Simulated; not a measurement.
In the unnamed program at the PBE+D3(BJ) level (PAW), P in the black phosphorus structure (Cmce) relaxes to a = 3.323 Å, b = 10.198 Å, c = 4.160 Å. P has 3 nearest neighbours from 2.23 Å (trigonal pyramidal).

Electronic character: no gap, with almost no states at the Fermi level (zero-gap or semimetallic).

An equation-of-state fit gives a bulk modulus of 25.3 GPa.

Measured, for comparison: gap (eV) 0.35 [temperature not stated; as given in arXiv:1807.05623] against 0.00; V (Å³/atom) 18.97 [temperature not stated; as given in S. Appalakondaiah, G. Vaitheeswaran, S. Lebègue et al., Physical Review B (2012), arXiv:1211.3512] against 17.62; B₀ (GPa) 29.8 [room temperature; as given in Hermann Muhammad, Mohamed Mezouar, Gaston Garbarino et al., Nanoscale (2024), arXiv:2307.07533] against 25.3. The calculation is for a static lattice.

Symmetry was held in the PBE+D3(BJ) relaxation.

Potentials: the later of the program's two PAW sets.
